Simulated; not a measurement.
For rock-salt YN, PBEsol-D3(BJ) (plane waves, PAW) gives:

```
Item                 Result
------------------  -------
lattice constant a  4.820 Å
bulk modulus        180 GPa
```

### Question
What does r²SCAN0 (PAW) give for the same quantities?

### Answer

- lattice constant a: 4.882 Å (grows by 1.3 %)
- bulk modulus: 178 GPa (hardly moves)

For comparison: lattice constant a 4.877 Å (measured, temperature not stated, no zero-point or thermal correction; as tabulated in Soto et al. (2007), arXiv:cond-mat/0703568).

Changes are worked out from the printed values.

Unless a cell is named, each level is at its own relaxed cell (PBEsol-D3(BJ) 14.00, r²SCAN0 14.54 Å³/atom).

The program's density-functional and Hartree–Fock values are scalar-relativistic unless marked +SOC, with PAW data made under PBE.
